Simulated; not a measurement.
# NHS (singlet): trial inputs and their diagnosis at distance N1–S2 = 1.421 Å

3 inputs are run for NHS (singlet) as typed; the log has to tell whether the result can be used and what must change.

Method: the settings change from run to run; program: unnamed code, Gaussian basis.

23 further runs of the same task are left out: 2 for a known fault of the program, 1 for a mislabelled method, 17 that didn't finish, 3 set aside as unsound or not needed.

**1. What is computed**

The geometry derives from a PBE0/def2-TZVP stationary point (not a proven minimum). One bond is set to the value named and the two fragments are kept rigid.

3 atoms, charge 0, spin multiplicity 1.

Atoms are counted from 1 here; the program's logs count them from 0.

Bond lengths: N1–S2 1.421 Å, N1–H3 1.028 Å. Angles: S2–N1–H3 109.6°.

**2. Try 1**

The input, in.yaml:

```yaml
crystal:
  periodic: [false, false, false]
  atoms:
    - {symbol: N, position_ang: [0.000000, -0.118308, 0.953328]}
    - {symbol: S, position_ang: [0.000000, 0.026214, -0.460303]}
    - {symbol: H, position_ang: [0.000000, 0.810141, 1.395568]}
basis:
  gaussian: {orbitals: cc-pVDZ}
magnetization: {spin_polarized: false}
correlation: {method: CCSDT(Q), electrons: all}
accuracy: high
scf: {lower_state_search: off}
```

Launch:

```
> dft run in.yaml --threads 1 --pin off --events-out ev --progress --plain --max-ram 2393MiB
```

The program printed:

```text
Error: YAML parse error: error: line 10 column 23: unknown variant `CCSDT(Q)`, expected one of mp2, rpa, ccsd, ccsd_t, bccd, bccd_t, ccsdt, ccsdt_q, ccsdt_q_b, ccsdtq, fci, sc_nevpt2, fic_nevpt4_sd, fic_mrcisd_q, fic_mrcisd_q_relaxed
  --> <input>:10:23
   |
 8 |   gaussian: {orbitals: cc-pVDZ}
 9 | magnetization: {spin_polarized: false}
10 | correlation: {method: CCSDT(Q), electrons: all}
   |                       ^ unknown variant `CCSDT(Q)`, expected one of mp2, rpa, ccsd, ccsd_t, bccd, bccd_t, ccsdt, ccsdt_q, ccsdt_q_b, ccsdtq, fci, sc_nevpt2, fic_nevpt4_sd, fic_mrcisd_q, fic_mrcisd_q_relaxed
11 | accuracy: high
12 | scf: {lower_state_search: off}
   |
```

Run time: 0.03 s. Hardware: 1 thread of Arm Neoverse V2, shared host.

**Diagnosis.** The run was refused. The method's name isn't one that the program knows. Fix: name one from the list in the message.

**3. Try 2**

The input, in.yaml:

```yaml
crystal:
  periodic: [false, false, false]
  atoms:
    - {symbol: N, position_ang: [0.000000, -0.118308, 0.953328]}
    - {symbol: S, position_ang: [0.000000, 0.026214, -0.460303]}
    - {symbol: H, position_ang: [0.000000, 0.810141, 1.395568]}
basis:
  gaussian: {orbitals: 6-31G, point_charges: [{charge: 1.00, position_ang: [2.824, -0.795, 0.450]}]}
magnetization: {spin_polarized: false}
correlation: {method: sc_nevpt2, electrons: all}
accuracy: high
```

The command is unchanged.

The program printed:

```text
Error: this correlation method needs an active space: name one as the reference
```

Wall time 0.03 s (1 thread of Arm Neoverse V2, shared host).

What is wrong: The run was refused. This method needs an active space and has none. To mend it, add an active_space block.

**4. Try 3**

The input, in.yaml:

```yaml
crystal:
  periodic: [false, false, false]
  atoms:
    - {symbol: N, position_ang: [0.000000, -0.118308, 0.953328]}
    - {symbol: S, position_ang: [0.000000, 0.026214, -0.460303]}
    - {symbol: H, position_ang: [0.000000, 0.810141, 1.395568]}
basis:
  gaussian: {orbitals: cc-pVDZ}
correlation: {active_space: {ras: {orbitals: [6, 0, 25], electrons: 32, max_holes: 2, max_particles: 2}, fixed_orbitals: true}}
accuracy: high
```

The command is unchanged.

The program printed:

```text
Functional definition: HF
  name "HF"
  cite "Fock, Z. Phys. 61, 126 (1930) doi:10.1007/BF01340294"
  parent pbe
  exchange = exact_x
  correlation = 0
760 factors; integrals over basis functions are off by at most 3.6e-9 eV
mean field evaluation 1: about -12311.3534 eV, gradient 1.8e1 eV
mean field evaluation 2: about -12311.3590 eV, gradient 1.8e1 eV
mean field evaluation 4: about -12312.1177 eV, gradient 2.4e0 eV
mean field evaluation 8: about -12312.1406 eV, gradient 5.9e-4 eV
mean field evaluation 16: about -12312.1405 eV, gradient 5.4e-8 eV
mean field -12312.14054916 eV, -452.4628197128 hartree, gradient 5.4e-8 eV, S^2 0.000000; 0 other end points of the search recorded, 0 dependent functions left out
reference -12312.14054916 eV, -452.4628197128 hartree; 12, 12 occupied and 25, 25 virtual orbitals, 760 factors
Error: 32 electrons in 31 orbitals form no window around the highest filled level of the reference
```

Wall time 0.33 s (1 thread of Arm Neoverse V2, shared host).

Diagnosis: The run stopped with an error. The electron count of the restricted space is wrong. Cure: count the correlated electrons again.

**5. How the runs ended**

| try | level | ended | cause | time |
| --- | --- | --- | --- | --- |
| 1 | 'CCSDT(Q)'/cc-pVDZ | refused | the method's name isn't one that the program knows | 0.03 s |
| 2 | 'sc_nevpt2'/6-31G | refused | this method needs an active space and has none | 0.03 s |
| 3 | CISD/cc-pVDZ | stopped by an error | the electron count of the restricted space is wrong | 0.33 s |

2 refused, 1 stopped by an error.
